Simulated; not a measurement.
# BH2− (singlet): correlated methods under varied settings at scale of all distances = 1.130

Aim: run BH2− (singlet) at one geometry under a spread of methods and options, and see what each costs and gives.

The runs use an electronic-structure code, Gaussian basis; the settings change from run to run.

14 further runs of the same task are left out: 9 that didn't finish, 5 set aside as unsound or not needed.

## 1. What is computed

The geometry derives from a PBE0/def2-TZVPD stationary point (not a proven minimum). All distances are scaled together.

3 atoms, charge -1, spin multiplicity 1.

Atoms are counted from 1 here; the program's logs count them from 0.

Bond lengths: B1–H2 1.409 Å, B1–H3 1.409 Å. Angles: H2–B1–H3 102.0°.

Geometry (Å):

```xyz
3
BH2
B     0.00000   -0.13941    0.00000
H     0.00000    0.74762   -1.09506
H     0.00000    0.74762    1.09506
```

## 2. CCSD on UHF/6-31G

Contents of in.yaml:

```yaml
crystal:
  periodic: [false, false, false]
  atoms:
    - {symbol: B, position_ang: [0.000000, -0.139406, 0.000000]}
    - {symbol: H, position_ang: [0.000000, 0.747624, -1.095056]}
    - {symbol: H, position_ang: [0.000000, 0.747624, 1.095056]}
basis:
  gaussian: {orbitals: 6-31G}
total_charge: -1
magnetization: {spin_polarized: true, initial_magnetization: 0}
correlation: {method: ccsd, electrons: outside_noble_gas}
```

Run with:

```console
$ dft run in.yaml --threads 1 --pin off --events-out ev --progress --plain --max-ram 2393MiB
```

The program printed:

```text
Functional definition: HF
  name "HF"
  cite "Fock, Z. Phys. 61, 126 (1930) doi:10.1007/BF01340294"
  parent pbe
  exchange = exact_x
  correlation = 0
190 factors; integrals over basis functions are off by at most 3.3e-4 eV
mean field evaluation 1: about -697.4966 eV, gradient 6.4e0 eV
mean field evaluation 2: about -697.4959 eV, gradient 6.4e0 eV
mean field evaluation 4: about -698.0186 eV, gradient 6.7e-1 eV
mean field evaluation 8: about -698.0302 eV, gradient 1.4e-3 eV
mean field evaluation 16: about -698.3854 eV, gradient 9.2e-3 eV
mean field evaluation 32: about -698.0302 eV, gradient 7.4e-6 eV
mean field evaluation 64: about -698.3854 eV, gradient 7.6e-4 eV
mean field evaluation 96: about -697.6586 eV, gradient 1.7e0 eV
mean field evaluation 128: about -698.0274 eV, gradient 2.9e-1 eV
mean field evaluation 160: about -697.4482 eV, gradient 6.9e-2 eV
mean field -698.38541205 eV, -25.6651905102 hartree, gradient 2.0e-6 eV, S^2 0.656631; 5 other end points of the search recorded, 0 dependent functions left out
determinant -698.38541205 eV, -25.6651905102 hartree, with singles and doubles -700.15420297 eV, -25.7301923776 hartree
determinant -697.44837043 eV, -25.6307548657 hartree, with singles and doubles -699.82720312 eV, -25.7181753548 hartree
determinant -698.38541205 eV, -25.6651905102 hartree, with singles and doubles -700.15475630 eV, -25.7302127119 hartree
determinant -697.44837043 eV, -25.6307548657 hartree, with singles and doubles -699.90076284 eV, -25.7208786247 hartree
determinant -698.03024091 eV, -25.6521382114 hartree, with singles and doubles -700.12453866 eV, -25.7291022344 hartree
determinant -698.03024091 eV, -25.6521382114 hartree, with singles and doubles -700.12535461 eV, -25.7291322201 hartree
1 core orbitals not correlated: weight in the atoms' cores, before any rotation towards them, 1.000 or more for the frozen orbitals, at most 0.000 for the correlated occupied ones
reference -698.38541205 eV, -25.6651905102 hartree; 3, 3 occupied and 9, 9 virtual orbitals, 190 factors
second order -1.27851995 eV of doubles, -0.00000000 eV of singles
cycle   1  -1.76934446 eV  change   -2.1e-7 eV  update   9.9e-7
Total energy: -700.15475651 eV, -25.7302127196 hartree
```

Wall time 0.39 s (1 thread of Arm Neoverse V1, shared host).

From the report: ⟨S²⟩ of the determinant 0.657 (pure singlet: 0.00); correlation -1.7693 eV; T1 0.012; largest double amplitude 0.06. The determinant is far from a pure spin state, so its energy mixes those of several spin states (harmless only where they are near-degenerate, as at dissociation).

## 3. CASCI(2,8)/6-31++G**

Contents of in.yaml:

```yaml
crystal:
  periodic: [false, false, false]
  atoms:
    - {symbol: B, position_ang: [0.000000, -0.139406, 0.000000]}
    - {symbol: H, position_ang: [0.000000, 0.747624, -1.095056]}
    - {symbol: H, position_ang: [0.000000, 0.747624, 1.095056]}
basis:
  gaussian: {orbitals: "6-31++G**"}
total_charge: -1
correlation: {active_space: {window: {electrons: 2, orbitals: 8}, fixed_orbitals: true}}
accuracy: high
output: {forces: true}
```

Same command.

The program printed:

```text
Functional definition: HF
  name "HF"
  cite "Fock, Z. Phys. 61, 126 (1930) doi:10.1007/BF01340294"
  parent pbe
  exchange = exact_x
  correlation = 0
583 factors; integrals over basis functions are off by at most 3.3e-9 eV
mean field evaluation 1: about -698.2439 eV, gradient 1.2e1 eV
mean field evaluation 2: about -698.2438 eV, gradient 1.2e1 eV
mean field evaluation 4: about -699.2490 eV, gradient 1.6e0 eV
mean field evaluation 8: about -699.3009 eV, gradient 1.5e-3 eV
mean field evaluation 16: about -691.2682 eV, gradient 2.0e1 eV
mean field evaluation 32: about -699.2944 eV, gradient 6.5e-1 eV
mean field -699.30084876 eV, -25.6988321888 hartree, gradient 2.3e-8 eV, S^2 0.000000; 3 other end points of the search recorded, 0 dependent functions left out
reference -699.30084876 eV, -25.6988321888 hartree; 4, 4 occupied and 27, 27 virtual orbitals, 583 factors
state -699.57657490 eV, -25.7089649377 hartree
the calculation of the forces begins
Total energy: -699.57657490 eV, -25.7089649377 hartree
Atom 0 at     0.000000    -0.139406     0.000000 Å, force     0.000000     2.597902    -0.000000 eV/Å
Atom 1 at     0.000000     0.747624    -1.095056 Å, force    -0.000000    -1.298951     1.696074 eV/Å
Atom 2 at     0.000000     0.747624     1.095056 Å, force    -0.000000    -1.298951    -1.696074 eV/Å
Dipole moment:    -0.000000     0.626297    -0.000000 e Å
```

Run time: 0.3 s. Hardware: 1 thread of Arm Neoverse V1, shared host.

From the report: 24 determinants; active occupations 1.92, 0.05, 0.03, 0.00, 0.00, 0.00, 0.00, 0.00.

## 4. CASSCF(4,4)/6-31++G**

Contents of in.yaml:

```yaml
crystal:
  periodic: [false, false, false]
  atoms:
    - {symbol: B, position_ang: [0.000000, -0.139406, 0.000000]}
    - {symbol: H, position_ang: [0.000000, 0.747624, -1.095056]}
    - {symbol: H, position_ang: [0.000000, 0.747624, 1.095056]}
basis:
  gaussian: {orbitals: "6-31++G**", fitting: {mean_field: def2-universal-jkfit}}
total_charge: -1
correlation: {active_space: {window: {electrons: 4, orbitals: 4}}}
scf: {lower_state_search: off}
output: {forces: true}
```

The command is unchanged.

The program printed:

```text
Functional definition: HF
  name "HF"
  cite "Fock, Z. Phys. 61, 126 (1930) doi:10.1007/BF01340294"
  parent pbe
  exchange = exact_x
  correlation = 0
these checks for a lower state are left out or cut short: stability, starts, cluster_reference, orbital_swaps, neighbouring_geometries, increment
111 factors; integrals over basis functions are off by at most 3.7e-1 eV
mean field evaluation 1: about -698.2414 eV, gradient 1.2e1 eV
mean field evaluation 2: about -699.1231 eV, gradient 4.6e0 eV
mean field evaluation 4: about -699.2958 eV, gradient 4.6e-1 eV
mean field -699.30219531 eV, -25.6988816734 hartree, gradient 1.3e-6 eV, S^2 0.000000; 0 other end points of the search recorded, 0 dependent functions left out
reference -699.30219531 eV, -25.6988816734 hartree; 4, 4 occupied and 27, 27 virtual orbitals, 111 factors
state -700.05512831 eV, -25.7265514511 hartree
the calculation of the forces begins
Total energy: -700.05512831 eV, -25.7265514511 hartree
Atom 0 at     0.000000    -0.139406     0.000000 Å, force    -0.000000     2.337715    -0.000000 eV/Å
Atom 1 at     0.000000     0.747624    -1.095056 Å, force     0.000000    -1.168858     1.572705 eV/Å
Atom 2 at     0.000000     0.747624     1.095056 Å, force     0.000000    -1.168858    -1.572705 eV/Å
Dipole moment:     0.000000     0.580482    -0.000000 e Å
Checks for a lower state left out: stability, starts, cluster_reference, orbital_swaps, neighbouring_geometries, increment
```

It took 0.12 s on 1 thread of Arm Neoverse V1, shared host.

From the report: 36 determinants; active occupations 2.00, 1.90, 0.06, 0.05.

## 5. CASCI(6,4)/def2-SVPD

Contents of in.yaml:

```yaml
crystal:
  periodic: [false, false, false]
  atoms:
    - {symbol: B, position_ang: [0.000000, -0.139406, 0.000000]}
    - {symbol: H, position_ang: [0.000000, 0.747624, -1.095056]}
    - {symbol: H, position_ang: [0.000000, 0.747624, 1.095056]}
basis:
  gaussian: {orbitals: def2-SVPD}
total_charge: -1
correlation: {active_space: {window: {electrons: 6, orbitals: 4}, fixed_orbitals: true, states: [{multiplicity: 1, weights: [1, 0.5]}, {multiplicity: 3, weights: [1]}], root: 1}}
```

The command is unchanged.

The program printed:

```text
Functional definition: HF
  name "HF"
  cite "Fock, Z. Phys. 61, 126 (1930) doi:10.1007/BF01340294"
  parent pbe
  exchange = exact_x
  correlation = 0
612 factors; integrals over basis functions are off by at most 1.5e-7 eV
mean field evaluation 1: about -697.6510 eV, gradient 1.1e1 eV
mean field evaluation 2: about -697.6510 eV, gradient 1.1e1 eV
mean field evaluation 4: about -698.5164 eV, gradient 1.4e0 eV
mean field evaluation 8: about -698.5502 eV, gradient 1.2e-3 eV
mean field -698.55015979 eV, -25.6712448778 hartree, gradient 1.2e-6 eV, S^2 0.000000; 0 other end points of the search recorded, 0 dependent functions left out
reference -698.55015979 eV, -25.6712448778 hartree; 4, 4 occupied and 32, 32 virtual orbitals, 612 factors
state -698.56573790 eV, -25.6718173630 hartree
state -695.51333390 eV, -25.5596435851 hartree
state -695.92491871 eV, -25.5747690478 hartree
Total energy: -695.51333390 eV, -25.5596435851 hartree
```

Wall time 0.15 s (1 thread of Arm Neoverse V1, shared host).

From the report: 10 determinants; active occupations (of the averaged states) 2.00, 2.00, 1.40, 0.60.

## 6. CASCI(4,5)/6-31++G**

Contents of in.yaml:

```yaml
crystal:
  periodic: [false, false, false]
  atoms:
    - {symbol: B, position_ang: [0.000000, -0.139406, 0.000000]}
    - {symbol: H, position_ang: [0.000000, 0.747624, -1.095056]}
    - {symbol: H, position_ang: [0.000000, 0.747624, 1.095056]}
basis:
  gaussian: {orbitals: "6-31++G**", fitting: {mean_field: def2-universal-jkfit}}
total_charge: -1
hamiltonian: {pseudopotentials: {relativity: none}}
correlation: {active_space: {window: {electrons: 4, orbitals: 5}, fixed_orbitals: true}}
output: {forces: true}
```

Same command.

The program printed:

```text
Functional definition: HF
  name "HF"
  cite "Fock, Z. Phys. 61, 126 (1930) doi:10.1007/BF01340294"
  parent pbe
  exchange = exact_x
  correlation = 0
111 factors; integrals over basis functions are off by at most 3.7e-1 eV
mean field evaluation 1: about -698.2414 eV, gradient 1.2e1 eV
mean field evaluation 2: about -699.1231 eV, gradient 4.6e0 eV
mean field evaluation 4: about -699.2958 eV, gradient 4.6e-1 eV
mean field evaluation 8: about -691.2893 eV, gradient 2.0e1 eV
mean field evaluation 16: about -698.8476 eV, gradient 9.4e0 eV
mean field -699.30219531 eV, -25.6988816734 hartree, gradient 1.3e-6 eV, S^2 0.000000; 3 other end points of the search recorded, 0 dependent functions left out
reference -699.30219531 eV, -25.6988816734 hartree; 4, 4 occupied and 27, 27 virtual orbitals, 111 factors
state -699.31684336 eV, -25.6994199794 hartree
the calculation of the forces begins
Total energy: -699.31684336 eV, -25.6994199794 hartree
Atom 0 at     0.000000    -0.139406     0.000000 Å, force    -0.000000     2.205350     0.000000 eV/Å
Atom 1 at     0.000000     0.747624    -1.095056 Å, force     0.000000    -1.102675     1.584889 eV/Å
Atom 2 at     0.000000     0.747624     1.095056 Å, force     0.000000    -1.102675    -1.584889 eV/Å
Dipole moment:    -0.000000     0.580453     0.000000 e Å
```

Run time: 0.09 s. Hardware: 1 thread of Arm Neoverse V1, shared host.

From the report: 28 determinants; active occupations 2.00, 2.00, 0.00, 0.00, 0.00.

## 7. MP2 on RHF/aug-cc-pVDZ

Contents of in.yaml:

```yaml
crystal:
  periodic: [false, false, false]
  atoms:
    - {symbol: B, position_ang: [0.000000, -0.139406, 0.000000]}
    - {symbol: H, position_ang: [0.000000, 0.747624, -1.095056]}
    - {symbol: H, position_ang: [0.000000, 0.747624, 1.095056]}
basis:
  gaussian: {orbitals: aug-cc-pVDZ}
total_charge: -1
magnetization: {spin_polarized: false}
correlation: {method: mp2, electrons: all}
```

The command is unchanged.

The program printed:

```text
Functional definition: HF
  name "HF"
  cite "Fock, Z. Phys. 61, 126 (1930) doi:10.1007/BF01340294"
  parent pbe
  exchange = exact_x
  correlation = 0
396 factors; integrals over basis functions are off by at most 1.0e-3 eV
mean field evaluation 1: about -698.2721 eV, gradient 1.2e1 eV
mean field evaluation 2: about -698.2720 eV, gradient 1.2e1 eV
mean field evaluation 4: about -699.3345 eV, gradient 1.7e0 eV
mean field evaluation 8: about -699.3896 eV, gradient 3.6e-3 eV
mean field evaluation 16: about -695.8471 eV, gradient 1.6e-2 eV
mean field evaluation 32: about -695.6613 eV, gradient 4.8e0 eV
mean field -699.38955435 eV, -25.7020920589 hartree, gradient 3.4e-6 eV, S^2 0.000000; 4 other end points of the search recorded, 0 dependent functions left out; unrestricted orbitals would lower it
reference -699.38955435 eV, -25.7020920589 hartree; 4, 4 occupied and 37, 37 virtual orbitals, 396 factors
second order -2.91176659 eV of doubles, -0.00000000 eV of singles
Total energy: -702.30132094 eV, -25.8090975076 hartree
```

Run time: 0.18 s. Hardware: 1 thread of Arm Neoverse V1, shared host.

(Part 1 of 2 ends here.)
